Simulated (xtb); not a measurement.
# GFN1-xTB run of S2O (Disulfur monoxide)

We compute an optimisation with harmonic vibrations of S2O (Disulfur monoxide). 

Program for the calculation: xtb 6.7.1.

4 further runs of the same task are left out: 4 set aside as unsound or not needed.

**Experimental background.**

From NIST CCCBDB, for the gas: dipole moment 1.47 D.

How close the calculation comes is told below.

**1. The structure to begin with**

S2O has 3 atoms, charge 0, and is taken as a singlet. As SMILES, `O=S=S`. Geometry: relaxed at GFN2-xTB. The run starts from this shape.

Bond lengths: O1–S2 1.448 Å, S2–S3 1.909 Å. Angles: O1–S2–S3 114.6°.

**2. An optimisation with harmonic vibrations at GFN1-xTB**

Contents of struc.xyz:

```xyz
3
start
O      0.431370     1.195520     0.483120
S      0.559470    -0.210460     0.159300
S     -0.990830    -0.985060    -0.642420
```

Command:

```
$ xtb struc.xyz --gfn 1 --ohess vtight --parallel 1 > xtb.out
```

Standard output:

```text
* xtb version 6.7.1
[...]
          :  # basis functions                  24          :
[...]
          :  # electrons                        18          :
[...]
          :  Hamiltonian                  GFN1-xTB          :
[...]
          :  net charge                          0          :
          :  unpaired electrons                  0          :
[...]
   *** convergence criteria satisfied after 11 iterations ***
[...]
   *** GEOMETRY OPTIMIZATION CONVERGED AFTER 7 ITERATIONS ***
[...]
   *** convergence criteria satisfied after 3 iterations ***
[...]
         ::                     SUMMARY                     ::
         :::::::::::::::::::::::::::::::::::::::::::::::::::::
         :: total energy             -12.011368849900 Eh    ::
         :: gradient norm              0.000022039744 Eh/a0 ::
         :: HOMO-LUMO gap              1.886871289940 eV    ::
         ::.................................................::
         :: SCC energy               -12.052189473204 Eh    ::
         :: -> electrostatic           0.030802168147 Eh    ::
         :: repulsion energy           0.041651514522 Eh    ::
         :: dispersion energy         -0.000830891218 Eh    ::
         :: halogen bond corr.         0.000000000000 Eh    ::
         :: add. restraining           0.000000000000 Eh    ::
         :: total charge               0.000000000000 e     ::
         :::::::::::::::::::::::::::::::::::::::::::::::::::::
[...]
         9        2.0000           -0.4675662             -12.7231 (HOMO)
        10                         -0.3982249             -10.8363 (LUMO)
[...]
 projected vibrational frequencies (cm⁻¹)
eigval :       -0.00    -0.00    -0.00     0.00     0.00     0.00
eigval :      353.26   737.90  1208.27
 reduced masses (amu)
   1: 31.76   2: 25.97   3: 30.32   4: 26.98   5: 23.68   6: 24.87   7: 23.69   8: 31.29
   9: 21.83
 IR intensities (km·mol⁻¹)
   1:  0.04   2:  4.76   3:  0.66   4:  0.13   5:  9.68   6:  5.30   7: 21.32   8:  3.27
   9:386.08
[...]
         ::                  THERMODYNAMIC                  ::
         :::::::::::::::::::::::::::::::::::::::::::::::::::::
         :: total free energy         -12.032224459501 Eh   ::
         ::.................................................::
         :: total energy              -12.011368849900 Eh   ::
         :: zero point energy           0.005238468309 Eh   ::
         :: G(RRHO) w/o ZPVE           -0.026094077910 Eh   ::
         :: G(RRHO) contrib.           -0.020855609600 Eh   ::
         :::::::::::::::::::::::::::::::::::::::::::::::::::::
[...]
          | TOTAL ENERGY              -12.011368849900 Eh   |
          | TOTAL ENTHALPY            -12.001881288786 Eh   |
          | TOTAL FREE ENERGY         -12.032224459501 Eh   |
          | GRADIENT NORM               0.000022040517 Eh/α |
[...]
```

Standard error:

```text
normal termination of xtb
```

It also wrote vibspectrum:

```text
$vibrational spectrum
#  mode     symmetry     wave number   IR intensity    selection rules
#                         cm**(-1)      (km*mol⁻¹)        IR
     1                      -0.00         0.00000          -
     2                      -0.00         0.00000          -
     3                      -0.00         0.00000          -
     4                       0.00         0.00000          -
     5                       0.00         0.00000          -
     6                       0.00         0.00000          -
     7        a            353.26        21.32316         YES
     8        a            737.90         3.26655         YES
     9        a           1208.27       386.07550         YES
$end
```

Run time: 0.17 s. Hardware: 1 thread of AMD EPYC 7R43 (Zen 3), shared host.

**3. Outcome**

Level: GFN1-xTB.

| quantity | value |
| --- | --- |
| total energy at the end | -12.01137 Eh |
| dipole moment | 2.85 D |
| HOMO energy | -12.72 eV |
| LUMO energy | -10.84 eV |
| HOMO–LUMO gap | 1.89 eV |
| dispersion energy | -2.18 kJ/mol |
| lowest harmonic wavenumber | 353 cm⁻¹ |
| highest harmonic wavenumber | 1208 cm⁻¹ |
| zero-point energy | 13.8 kJ/mol |

At the final geometry: Bond lengths: O1–S2 1.469 Å, S2–S3 1.884 Å. Angles: O1–S2–S3 117.2°. All 3 modes are real, so the shape is a minimum at this level. Mulliken charges run from -0.35 on O1 to +0.35 on S2. Experiment gives 1.47 D for the dipole moment (NIST CCCBDB), so the computed value is 1.38 D (94 %) too high.
